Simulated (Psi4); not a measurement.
# C2H4O (oxirane): HF/def2-SVPD

What is the vertical ionisation energy of C2H4O (oxirane) at HF/def2-SVPD? 

Program for the calculation: Psi4 1.11.

1 further run of the same task is left out (set aside as unsound or not needed).

**Measured values to compare with.**

NIST CCCBDB quotes, for the gas: dipole moment 1.89 D.

How close the calculation comes is told below.

### 1 The structure to begin with

C2H4O: 7 atoms, total charge 0, spin state singlet. As SMILES, `C1CO1`. Geometry: relaxed at PBE0-D4/def2-TZVP.

Bond lengths: C1–C2 1.458 Å, C1–O3 1.416 Å, C2–O3 1.416 Å, C1–H4 1.087 Å, C1–H5 1.087 Å, C2–H6 1.087 Å, C2–H7 1.087 Å. Some angles: C1–C2–O3 59.0°, C2–C1–O3 59.0°, C1–O3–C2 62.0°, C1–C2–H6 119.5°, C1–C2–H7 119.5°, O3–C2–H6 115.3°, O3–C2–H7 115.3°, C2–C1–H4 119.5°, C2–C1–H5 119.5°, O3–C1–H4 115.3°.

### 2 Energy and gradient at HF/def2-SVPD

File input.inp:

```
memory 1600 MB

molecule {
  C     -0.604500    -0.272900    -0.303700
  C      0.650000     0.164200     0.297000
  O     -0.339900     1.100600    -0.086300
  H     -0.619200    -0.584700    -1.344900
  H     -1.378400    -0.703100     0.326900
  H      0.797000     0.054800     1.368500
  H      1.556200     0.173200    -0.303300
  symmetry c1
}

set basis def2-SVPD
set puream true
set e_convergence 1e-09
set d_convergence 1e-08
set scf_type pk

E, wfn = gradient('hf', return_wfn=True)
oeprop(wfn, 'DIPOLE', 'WIBERG_LOWDIN_INDICES', 'MULLIKEN_CHARGES')
```

Started as:

```sh
$ psi4 input.inp input.out -n 1
```

input.out:

```text
[...]
  Running in c1 symmetry.
[...]
  Nuclear repulsion =   75.707398097894185
[...]
  Multiplicity = 1
[...]
  Nalpha       = 12
  Nbeta        = 12
[...]
    Number of basis functions: 95
[...]
   @RHF iter   1:  -152.70772404685988   -3.45687e-01   3.25045e-03 ADIIS/DIIS
[...]
   @RHF iter  10:  -152.76109091701477   -1.93836e-11   8.19652e-09 DIIS
[...]
    Orbital Energies [Eh]
    ---------------------
    Doubly Occupied:
       1A    -20.573708     2A    -11.294103     3A    -11.293296
       4A     -1.411715     5A     -0.921808     6A     -0.858071
       7A     -0.711862     8A     -0.669453     9A     -0.559478
      10A     -0.544824    11A     -0.457195    12A     -0.454515
[...]
  @RHF Final Energy:  -152.76109091701477
   => Energetics <=
    Nuclear Repulsion Energy =             75.7073980978941847
    One-Electron Energy =                -357.4369210029473720
    Two-Electron Energy =                 128.9684319880383896
    Total Energy =                       -152.7610909170147693
[...]
  -Total Gradient:
     Atom            X                  Y                   Z
    ------   -----------------  -----------------  -----------------
       1       -0.004469813356    -0.009713546501    -0.002756817536
       2        0.009058007751    -0.004969274078     0.003763625725
       3       -0.006510536909     0.020768392493    -0.001496817022
       4        0.000855261257    -0.001581002041    -0.002495760400
       5       -0.001244663757    -0.001924110339     0.002106801995
       6        0.000110350652    -0.001456727643     0.002759547291
       7        0.002201394362    -0.001123731892    -0.001880580052
[...]
 Multipole Moments:
 ------------------------------------------------------------------------------------
     Multipole            Electronic (a.u.)      Nuclear  (a.u.)        Total (a.u.)
 ------------------------------------------------------------------------------------
 L = 1.  Multiply by 2.5417464519 to convert [e a0] to [Debye]
 Dipole X            :         -0.4552684            0.7182576            0.2629892
 Dipole Y            :          1.4496407           -2.2872290           -0.8375883
 Dipole Z            :         -0.1042094            0.1643550            0.0601456
 Magnitude           :                                                    0.8799630
[...]
  Mulliken Charges: (a.u.)
   Center  Symbol    Alpha    Beta     Spin     Total
       1     C     2.74575  2.74575  0.00000  0.50849
       2     C     2.74582  2.74582  0.00000  0.50836
       3     O     4.42239  4.42239  0.00000 -0.84479
       4     H     0.52159  0.52159  0.00000 -0.04318
       5     H     0.52147  0.52147  0.00000 -0.04295
       6     H     0.52148  0.52148  0.00000 -0.04296
       7     H     0.52149  0.52149  0.00000 -0.04298
   Total alpha = 12.00000, Total beta = 12.00000, Total charge = -0.00000
  Wiberg Bond Indices using Orthogonal Lowdin Orbitals:
[...]
```

Wall time 5.7 s (1 thread of AMD EPYC 7R43 (Zen 3), shared host); peak memory 0.33 GiB.

### 3 The doublet cation: a single-point energy at UHF/def2-SVPD

File c2h4o.py:

```python
import psi4

psi4.set_memory(1600000000)
psi4.set_num_threads(1)
psi4.set_output_file('psi4.out', False)

molecule = psi4.geometry("""
1 2
C     -1.14233944    -0.51570626    -0.57390982
C      1.22832198     0.31029303     0.56124866
O     -0.64231791     2.07983257    -0.16308336
H     -1.17011842    -1.10492287    -2.54149267
H     -2.60479849    -1.32866644     0.61775147
H      1.50611172     0.10355699     2.58609020
H      2.94079180     0.32730056    -0.57315393
units bohr
symmetry c1
no_reorient
no_com
""")

options = {'basis': 'def2-SVPD', 'reference': 'uhf', 'puream': True, 'e_convergence': 1e-09, 'd_convergence': 1e-08, 'scf_type': 'pk', 'maxiter': 100}
psi4.set_options(options)

E = psi4.energy("hf", molecule=molecule)
print(f'total energy {E:.8f} hartree = {E * 27.211386:.5f} eV')
```

Started as:

```sh
$ python c2h4o.py
```

psi4.out:

```text
[...]
  Running in c1 symmetry.
[...]
  Nuclear repulsion =   75.707398170660454
[...]
  Multiplicity = 2
[...]
  Nalpha       = 12
  Nbeta        = 11
[...]
    Number of basis functions: 95
[...]
   @UHF iter   1:  -152.32205434669547    3.99822e-02   3.24397e-03 ADIIS/DIIS
[...]
   @UHF iter  14:  -152.41763076546340   -2.72848e-12   7.60564e-09 DIIS
[...]
   @S^2 Observed:                7.626032108E-01
[...]
    Orbital Energies [Eh]
    ---------------------
    Alpha Occupied:
       1A    -21.035539     2A    -11.578406     3A    -11.577575
       4A     -1.845121     5A     -1.261585     6A     -1.168847
       7A     -1.108954     8A     -1.007046     9A     -0.933725
      10A     -0.864903    11A     -0.820589    12A     -0.775181
    Alpha Virtual:
      13A     -0.076897    14A     -0.064660    15A     -0.051542
      16A     -0.036647    17A     -0.023541    18A     -0.000111
      19A      0.048313    20A      0.049627    21A      0.050641
      22A      0.050934    23A      0.094038    24A      0.096036
      25A      0.124936    26A      0.152431    27A      0.170291
[...]
  @UHF Final Energy:  -152.41763076546340
   => Energetics <=
    Nuclear Repulsion Energy =             75.7073981706604542
    One-Electron Energy =                -349.6322093003002465
    Two-Electron Energy =                 121.5071803641763921
    Total Energy =                       -152.4176307654634002
  UHF NO Occupations:
  HONO-2 :   10  A 1.9983999
  HONO-1 :   11  A 1.9975462
[...]
 Multipole Moments:
 ------------------------------------------------------------------------------------
     Multipole            Electronic (a.u.)      Nuclear  (a.u.)        Total (a.u.)
 ------------------------------------------------------------------------------------
 L = 1.  Multiply by 2.5417464519 to convert [e a0] to [Debye]
 Dipole X            :          3.9695466           -3.9506614            0.0188851
 Dipole Y            :        -13.4293331           13.4034494           -0.0258836
 Dipole Z            :          1.2796423           -1.2914388           -0.0117964
 Magnitude           :                                                    0.0341433
[...]
```

The script printed:

```text
total energy -152.41763077 hartree = -4147.49498 eV
```

Run time: 3.6 s. Hardware: 1 thread of AMD EPYC 7R43 (Zen 3), shared host; peak memory 0.34 GiB.

### 4 Outcome

Level: HF/def2-SVPD.

| quantity | value |
| --- | --- |
| singlet C2H4O: total energy | -152.76109 Eh |
| singlet C2H4O: dipole moment | 2.24 D |
| singlet C2H4O: HOMO energy | -12.37 eV |
| singlet C2H4O: LUMO energy | 2.76 eV |
| singlet C2H4O: HOMO–LUMO gap | 15.12 eV |
| singlet C2H4O: largest force on an atom | 1.122 eV/Å |
| doublet cation: total energy | -152.41763 Eh |
| doublet cation: HOMO energy (highest over α and β) | -20.83 eV |
| doublet cation: LUMO energy (lowest over α and β) | -6.67 eV |
| doublet cation: ⟨S²⟩ | 0.763 |
| vertical ionisation energy (to the doublet cation) | 9.346 eV |

The vertical ionisation energy comes to 9.35 eV (902 kJ/mol). The largest force (singlet C2H4O) is 1.12 eV/Å: the shape isn't a stationary point for this species at this level. −ε(HOMO) before ionisation, 12.37 eV, is 3.02 eV above this ionisation energy. Mulliken charges (singlet C2H4O) run from -0.84 on O3 to +0.51 on C1; in a basis this large or diffuse they mean little. At HF/def2-SVPD: The measured dipole moment is 1.89 D (NIST CCCBDB); the computed value is 0.35 D (18 %) too high.
